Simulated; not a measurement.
In r²SCAN in a plane-wave PAW code, Cr in the bcc (W type) structure (Im-3m) relaxes to a = 2.962 Å.

Electronic character: metallic (no gap). The magnetic state found is antiferromagnetic.

Measured, for comparison: a (Å) 2.877 [static lattice; 0 K; as given in H. Levämäki, M. P. J. Punkkinen, K. Kokko et al., Physical Review B (2014), arXiv:1402.3671] against 2.962. The calculation is for a static lattice.

The r²SCAN relaxation kept the symmetry of its start, as lowered by the spin order. The final state is antiferromagnetic, chosen from 4 collinear starts compared on coarse meshes (ties went to the first, and starts can fall back to one state), not a proven ground state. Textbook magnetic order: a spin-density-wave antiferromagnet. Other orbital occupations within this spin state were not tried.

Potentials: the earlier of the program's two PAW sets. The files were generated under PBE; for other functionals the program regenerates the frozen cores, and for LDA and PBEsol the local potential too.
